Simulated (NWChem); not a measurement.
# H2CO (formaldehyde) at HF/3-21G

Wanted: energy and gradient of H2CO (formaldehyde). 

The calculation is run with NWChem 7.3.0.

**Experimental background.**

From NIST CCCBDB, for the gas: dipole moment 2.33 D.

The results are compared with them further down.

## Step 1: The system as given

H2CO: 4 atoms, total charge 0, spin state singlet. As SMILES, `C=O`. The shape is that of a PBE0-D4/def2-TZVP optimisation.

Bond lengths: C1–O2 1.195 Å, C1–H3 1.109 Å, C1–H4 1.109 Å. Angles: O2–C1–H3 122.0°, O2–C1–H4 122.0°, H3–C1–H4 116.0°.

## Step 2: Energy and gradient at HF/3-21G

The input, ch2o.nw:

```
start ch2o
memory stack 880 mb heap 220 mb global 1100 mb
geometry noautosym nocenter noautoz
C    -0.002800   -0.002200   -0.003300
O     0.692000    0.544400    0.801300
H    -0.544800    0.559700   -0.790500
H    -0.144300   -1.101900   -0.007500
end
basis "ao basis" spherical bse
* library 3-21G
end
scf
thresh 1e-08
maxiter 80
print medium
end
task scf gradient
```

Started as:

```
$ nwchem ch2o.nw > ch2o.out
```

Log:

```text
Northwest Computational Chemistry Package (NWChem) 7.3.0
             --------------------------------------------------------

           Job information
           ---------------

    nwchem branch   = 7.3.0
    use scalapack   = T
    input           = ch2o.nw
    prefix          = ch2o.
    data base       = ./ch2o.db
    status          = startup
    nproc           =        1

           Memory information
           ------------------

    heap     =     28835838 doubles =      220.0 Mbytes
    stack    =    115343355 doubles =      880.0 Mbytes
    global   =    144179200 doubles =     1100.0 Mbytes (distinct from heap & stack)
    total    =    288358393 doubles =     2200.0 Mbytes
    verify   = yes
    hardfail = no

           Directory information
           ---------------------

  0 permanent = .
  0 scratch   = .

                                NWChem Input Module
                                -------------------

 Scaling coordinates for geometry "geometry" by  1.889725989
 (inverse scale =  0.529177249)

                             Geometry "geometry" -> ""
                             -------------------------

 Output coordinates in angstroms (scale by  1.889725989 to convert to a.u.)

  No.       Tag          Charge          X              Y              Z
 ---- ---------------- ---------- -------------- -------------- --------------
    1 C                    6.0000    -0.00280000    -0.00220000    -0.00330000
    2 O                    8.0000     0.69200000     0.54440000     0.80130000
    3 H                    1.0000    -0.54480000     0.55970000    -0.79050000
    4 H                    1.0000    -0.14430000    -1.10190000    -0.00750000

      Atomic Mass
      -----------

      C                 12.000000
      O                 15.994910
      H                  1.007825

 Effective nuclear repulsion energy (a.u.)      31.4580754650

            Nuclear Dipole moment (a.u.)
            ----------------------------
        X                 Y               Z
 ---------------- ---------------- ----------------
     9.1275654974     7.1805808114    10.5684815637

            XYZ format geometry
            -------------------
     4
 geometry
 C                    -0.00280000    -0.00220000    -0.00330000
 O                     0.69200000     0.54440000     0.80130000
 H                    -0.54480000     0.55970000    -0.79050000
 H                    -0.14430000    -1.10190000    -0.00750000

 ==============================================================================
                                internuclear distances
 ------------------------------------------------------------------------------
       center one      |      center two      | atomic units |  angstroms
 ------------------------------------------------------------------------------
    2 O                |   1 C                |     2.25891  |     1.19537
    3 H                |   1 C                |     2.09511  |     1.10868
    4 H                |   1 C                |     2.09528  |     1.10877
 ------------------------------------------------------------------------------
                         number of included internuclear distances:          3
 ==============================================================================

 ==============================================================================
                                 internuclear angles
 ------------------------------------------------------------------------------
        center 1       |       center 2       |       center 3       |  degrees
 ------------------------------------------------------------------------------
    2 O                |   1 C                |   3 H                |   122.03
    2 O                |   1 C                |   4 H                |   122.02
    3 H                |   1 C                |   4 H                |   115.95
 ------------------------------------------------------------------------------
                            number of included internuclear angles:          3
 ==============================================================================

 Summary of "ao basis" -> "" (spherical)
 ------------------------------------------------------------------------------
       Tag                 Description            Shells   Functions and Types
 ---------------- ------------------------------  ------  ---------------------
 *                           3-21G                    on all atoms

                      Basis "ao basis" -> "ao basis" (spherical)
                      -----
  [basis functions not shown]

 Summary of "ao basis" -> "ao basis" (spherical)
 ------------------------------------------------------------------------------
       Tag                 Description            Shells   Functions and Types
 ---------------- ------------------------------  ------  ---------------------
 C                           3-21G                   5        9   3s2p
 O                           3-21G                   5        9   3s2p
 H                           3-21G                   2        2   2s

                                 NWChem SCF Module
                                 -----------------

  ao basis        = "ao basis"
  functions       =    22
  atoms           =     4
  closed shells   =     8
  open shells     =     0
  charge          =   0.00
  wavefunction    = RHF
  input vectors   = atomic
  output vectors  = ./ch2o.movecs
  use symmetry    = F
  symmetry adapt  = F

 Summary of "ao basis" -> "ao basis" (spherical)
 ------------------------------------------------------------------------------
       Tag                 Description            Shells   Functions and Types
 ---------------- ------------------------------  ------  ---------------------
 C                           3-21G                   5        9   3s2p
 O                           3-21G                   5        9   3s2p
 H                           3-21G                   2        2   2s

 Forming initial guess at       0.0s

      Superposition of Atomic Density Guess
      -------------------------------------

 Sum of atomic energies:        -112.82485034

      Non-variational initial energy
      ------------------------------

 Total energy =    -113.525129
 1-e energy   =    -215.900278
 2-e energy   =      70.917074
 HOMO         =      -0.305583
 LUMO         =      -0.004444

 Starting SCF solution at       0.0s

 ----------------------------------------------
         Quadratically convergent ROHF

 Convergence threshold     :          1.000E-08
 Maximum no. of iterations :           80
 Final Fock-matrix accuracy:          1.000E-10
 ----------------------------------------------

              iter       energy          gnorm     gmax       time
             ----- ------------------- --------- --------- --------
                 1     -113.1480186992  1.05D+00  4.96D-01      0.0
                 2     -113.2139292947  2.63D-01  1.01D-01      0.1
                 3     -113.2198403379  9.95D-02  5.23D-02      0.1
                 4     -113.2207619759  3.46D-03  1.68D-03      0.1
                 5     -113.2207633163  1.10D-05  3.66D-06      0.1
                 6     -113.2207633163  2.42D-10  8.13D-11      0.2

       Final RHF  results
       ------------------

         Total SCF energy =   -113.220763316313
      One-electron energy =   -216.648303759473
      Two-electron energy =     71.969464978127
 Nuclear repulsion energy =     31.458075465033

        Time for solution =      0.1s

             Final eigenvalues
             -----------------

              1
    1  -20.4843
    2  -11.2857
    3   -1.4272
    4   -0.8588
    5   -0.6977
    6   -0.6391
    7   -0.5328
    8   -0.4292
    9    0.1507
   10    0.2698
   11    0.3671
   12    0.4552
   13    0.9285
   14    1.0208
   15    1.0493
   16    1.1620
   17    1.2612
   18    1.5657

                       ROHF Final Molecular Orbital Analysis
                       -------------------------------------

 Vector    2  Occ=2.000000D+00  E=-1.128568D+01
              MO Center= -2.7D-03, -2.1D-03, -3.2D-03, r^2= 2.8D-02
   Bfn.  Coefficient  Atom+Function         Bfn.  Coefficient  Atom+Function
  ----- ------------  ---------------      ----- ------------  ---------------
     1      0.986394  1 C  s

 Vector    3  Occ=2.000000D+00  E=-1.427212D+00
              MO Center=  4.9D-01,  3.9D-01,  5.7D-01, r^2= 4.9D-01
   Bfn.  Coefficient  Atom+Function         Bfn.  Coefficient  Atom+Function
  ----- ------------  ---------------      ----- ------------  ---------------
    15      0.658556  2 O  s                 10     -0.214048  2 O  s
    11      0.206387  2 O  s

 Vector    4  Occ=2.000000D+00  E=-8.587713D-01
              MO Center= -6.1D-02, -4.8D-02, -7.1D-02, r^2= 1.3D+00
   Bfn.  Coefficient  Atom+Function         Bfn.  Coefficient  Atom+Function
  ----- ------------  ---------------      ----- ------------  ---------------
     6      0.497739  1 C  s                 15     -0.371335  2 O  s
     2      0.200434  1 C  s                  1     -0.171576  1 C  s
    19      0.168129  3 H  s                 21      0.168071  4 H  s

 Vector    5  Occ=2.000000D+00  E=-6.976658D-01
              MO Center=  1.4D-01,  1.1D-01,  1.6D-01, r^2= 1.3D+00
   Bfn.  Coefficient  Atom+Function         Bfn.  Coefficient  Atom+Function
  ----- ------------  ---------------      ----- ------------  ---------------
     4      0.309604  1 C  py                13      0.256026  2 O  py
     8      0.249917  1 C  py                17      0.230688  2 O  py
    19      0.161454  3 H  s                 21     -0.161458  4 H  s

 Vector    6  Occ=2.000000D+00  E=-6.391096D-01
              MO Center=  5.6D-01,  4.4D-01,  6.4D-01, r^2= 1.1D+00
   Bfn.  Coefficient  Atom+Function         Bfn.  Coefficient  Atom+Function
  ----- ------------  ---------------      ----- ------------  ---------------
    15      0.358463  2 O  s                 14      0.281024  2 O  pz
    18      0.280351  2 O  pz                12      0.242663  2 O  px
    16      0.242082  2 O  px                 5     -0.227297  1 C  pz
     3     -0.196292  1 C  px                13      0.190852  2 O  py
    17      0.190398  2 O  py                 4     -0.154460  1 C  py

 Vector    7  Occ=2.000000D+00  E=-5.327681D-01
              MO Center=  4.4D-01,  3.4D-01,  5.1D-01, r^2= 1.0D+00
   Bfn.  Coefficient  Atom+Function         Bfn.  Coefficient  Atom+Function
  ----- ------------  ---------------      ----- ------------  ---------------
    16      0.340533  2 O  px                12      0.303033  2 O  px
    18     -0.264986  2 O  pz                 7      0.243610  1 C  px
    14     -0.235805  2 O  pz                 3      0.232048  1 C  px
     9     -0.189572  1 C  pz                 5     -0.180579  1 C  pz

 Vector    8  Occ=2.000000D+00  E=-4.292105D-01
              MO Center=  3.2D-01,  2.5D-01,  3.7D-01, r^2= 1.6D+00
   Bfn.  Coefficient  Atom+Function         Bfn.  Coefficient  Atom+Function
  ----- ------------  ---------------      ----- ------------  ---------------
    17      0.467880  2 O  py                13      0.390205  2 O  py
    20     -0.283229  3 H  s                 22      0.283252  4 H  s
    18     -0.220459  2 O  pz                19     -0.187713  3 H  s
    21      0.187722  4 H  s                 14     -0.183860  2 O  pz
     4     -0.165723  1 C  py

 Vector    9  Occ=0.000000D+00  E= 1.507088D-01
              MO Center=  2.2D-01,  1.7D-01,  2.5D-01, r^2= 1.4D+00
   Bfn.  Coefficient  Atom+Function         Bfn.  Coefficient  Atom+Function
  ----- ------------  ---------------      ----- ------------  ---------------
     7      0.551445  1 C  px                16     -0.455739  2 O  px
     9     -0.429148  1 C  pz                18      0.354646  2 O  pz
     3      0.278808  1 C  px                12     -0.262729  2 O  px
     5     -0.216970  1 C  pz                14      0.204451  2 O  pz

 Vector   10  Occ=0.000000D+00  E= 2.697671D-01
              MO Center= -3.8D-01, -3.0D-01, -4.4D-01, r^2= 2.7D+00
   Bfn.  Coefficient  Atom+Function         Bfn.  Coefficient  Atom+Function
  ----- ------------  ---------------      ----- ------------  ---------------
     6      1.815554  1 C  s                 20     -1.319730  3 H  s
    22     -1.319864  4 H  s                  9     -0.482062  1 C  pz
     7     -0.416379  1 C  px                 8     -0.327662  1 C  py

 Vector   11  Occ=0.000000D+00  E= 3.670573D-01
              MO Center= -3.4D-01, -2.7D-01, -3.9D-01, r^2= 2.7D+00
   Bfn.  Coefficient  Atom+Function         Bfn.  Coefficient  Atom+Function
  ----- ------------  ---------------      ----- ------------  ---------------
    20      1.512505  3 H  s                 22     -1.512025  4 H  s
     8     -1.274163  1 C  py                 9      0.600457  1 C  pz
     4     -0.358104  1 C  py                17      0.335068  2 O  py
     7      0.307138  1 C  px                 5      0.168762  1 C  pz
    18     -0.157941  2 O  pz

 Vector   12  Occ=0.000000D+00  E= 4.551971D-01
              MO Center=  8.3D-02,  6.5D-02,  9.6D-02, r^2= 2.1D+00
   Bfn.  Coefficient  Atom+Function         Bfn.  Coefficient  Atom+Function
  ----- ------------  ---------------      ----- ------------  ---------------
    15      1.618064  2 O  s                  6     -1.169890  1 C  s
     9     -1.143797  1 C  pz                 7     -0.987697  1 C  px
     8     -0.776882  1 C  py                18     -0.488381  2 O  pz
    16     -0.421735  2 O  px                17     -0.331811  2 O  py

 Vector   13  Occ=0.000000D+00  E= 9.284904D-01
              MO Center= -3.0D-02, -2.4D-02, -3.5D-02, r^2= 1.3D+00
   Bfn.  Coefficient  Atom+Function         Bfn.  Coefficient  Atom+Function
  ----- ------------  ---------------      ----- ------------  ---------------
     3      0.852031  1 C  px                 7     -0.794776  1 C  px
     5     -0.663029  1 C  pz                 9      0.618458  1 C  pz

 Vector   14  Occ=0.000000D+00  E= 1.020840D+00
              MO Center=  1.2D-01,  9.4D-02,  1.4D-01, r^2= 1.8D+00
   Bfn.  Coefficient  Atom+Function         Bfn.  Coefficient  Atom+Function
  ----- ------------  ---------------      ----- ------------  ---------------
     8      1.700416  1 C  py                 9     -0.801912  1 C  pz
     4     -0.699502  1 C  py                20     -0.534010  3 H  s
    22      0.534034  4 H  s                 19     -0.460474  3 H  s
    21      0.459361  4 H  s                  7     -0.410339  1 C  px
     5      0.330092  1 C  pz                17     -0.238989  2 O  py

 Vector   15  Occ=0.000000D+00  E= 1.049253D+00
              MO Center= -2.2D-01, -1.7D-01, -2.5D-01, r^2= 1.5D+00
   Bfn.  Coefficient  Atom+Function         Bfn.  Coefficient  Atom+Function
  ----- ------------  ---------------      ----- ------------  ---------------
     6      0.823213  1 C  s                 19     -0.668772  3 H  s
    21     -0.669490  4 H  s                  9     -0.500957  1 C  pz
     5      0.491348  1 C  pz                 7     -0.432837  1 C  px
     3      0.424386  1 C  px                 8     -0.342072  1 C  py
     4      0.334597  1 C  py                18      0.237423  2 O  pz

 Vector   16  Occ=0.000000D+00  E= 1.162022D+00
              MO Center=  5.0D-03,  3.6D-03,  5.8D-03, r^2= 1.4D+00
   Bfn.  Coefficient  Atom+Function         Bfn.  Coefficient  Atom+Function
  ----- ------------  ---------------      ----- ------------  ---------------
     5      0.637096  1 C  pz                19      0.605391  3 H  s
    21      0.605836  4 H  s                 20     -0.569330  3 H  s
    22     -0.569908  4 H  s                  3      0.550194  1 C  px
     4      0.432979  1 C  py                 2      0.364662  1 C  s
     9     -0.308248  1 C  pz                18      0.276145  2 O  pz

 Vector   17  Occ=0.000000D+00  E= 1.261226D+00
              MO Center= -3.0D-01, -2.4D-01, -3.5D-01, r^2= 1.8D+00
   Bfn.  Coefficient  Atom+Function         Bfn.  Coefficient  Atom+Function
  ----- ------------  ---------------      ----- ------------  ---------------
    20      1.159708  3 H  s                 22     -1.159613  4 H  s
     8     -0.835294  1 C  py                19     -0.792369  3 H  s
    21      0.792095  4 H  s                  4      0.683667  1 C  py
     9      0.393685  1 C  pz                 5     -0.322400  1 C  pz
     7      0.201385  1 C  px                 3     -0.164968  1 C  px

 Vector   18  Occ=0.000000D+00  E= 1.565652D+00
              MO Center= -1.1D-01, -8.4D-02, -1.2D-01, r^2= 1.5D+00
   Bfn.  Coefficient  Atom+Function         Bfn.  Coefficient  Atom+Function
  ----- ------------  ---------------      ----- ------------  ---------------
     6      2.664260  1 C  s                  2     -1.650403  1 C  s
    20     -0.932584  3 H  s                 22     -0.932210  4 H  s
     9     -0.316092  1 C  pz                 7     -0.272986  1 C  px
    15     -0.273879  2 O  s                  8     -0.214623  1 C  py
    14     -0.185697  2 O  pz                19      0.165992  3 H  s

 center of mass
 --------------
 x =   0.65112065 y =   0.51223693 z =   0.75391652

 moments of inertia (a.u.)
 ------------------
          36.418442329348         -10.983820286345         -18.494734177235
         -10.983820286345          37.639346914541         -11.764931069685
         -18.494734177235         -11.764931069685          30.323954077267

  Mulliken analysis of the total density
  --------------------------------------

    Atom       Charge   Shell Charges
 -----------   ------   -------------------------------------------------------
    1 C    6     5.86   1.99  0.43  1.53  0.82  1.09
    2 O    8     8.48   1.99  0.44  2.07  1.53  2.46
    3 H    1     0.83   0.48  0.35
    4 H    1     0.83   0.48  0.35

       Multipole analysis of the density wrt the origin
       ------------------------------------------------

     L   x y z        total         open         nuclear
     -   - - -        -----         ----         -------
     0   0 0 0     -0.000000      0.000000     16.000000

     1   1 0 0     -0.593184      0.000000      9.127565
     1   0 1 0     -0.466605      0.000000      7.180581
     1   0 0 1     -0.686917      0.000000     10.568482

     2   2 0 0     -9.480353      0.000000     14.814877
     2   1 1 0     -0.698190      0.000000     10.241509
     2   1 0 1     -0.994584      0.000000     17.383223
     2   0 2 0     -9.083981      0.000000     13.921607
     2   0 1 1     -0.822034      0.000000     10.912054
     2   0 0 2     -9.763925      0.000000     20.575278

                              NWChem Gradients Module
                              -----------------------

  wavefunction    =   RHF

                         RHF ENERGY GRADIENTS

    atom               coordinates                        gradient
                 x          y          z           x          y          z
   1 C      -0.005291  -0.004157  -0.006236    0.018008   0.014217   0.020832
   2 O       1.307690   1.028767   1.514237   -0.011397  -0.008971  -0.013193
   3 H      -1.029523   1.057680  -1.493828   -0.006525   0.010760  -0.010117
   4 H      -0.272687  -2.082289  -0.014173   -0.000087  -0.016006   0.002478

                 ----------------------------------------
                 |  Time  |  1-e(secs)   |  2-e(secs)   |
                 ----------------------------------------
                 |  CPU   |       0.00   |       0.04   |
                 ----------------------------------------
                 |  WALL  |       0.00   |       0.04   |
                 ----------------------------------------

 Task  times  cpu:        0.2s     wall:        0.2s
 Total times  cpu:        0.2s     wall:        0.2s
```

It took 0.76 s on 1 thread of AMD EPYC 9R14 (Zen 4), shared host; peak memory 0.1 GiB.

## Step 3: What came out

At HF/3-21G:

| quantity | value |
| --- | --- |
| total energy | -113.22076 Eh |
| dipole moment | 2.59 D |
| HOMO energy | -11.68 eV |
| LUMO energy | 4.10 eV |
| HOMO–LUMO gap | 15.78 eV |
| largest force on an atom | 1.594 eV/Å |

What this shows: The largest force is 1.59 eV/Å: the shape isn't a stationary point for this species at this level. The measured dipole moment is 2.33 D (NIST CCCBDB); the computed value is 0.26 D (11 %) too high.
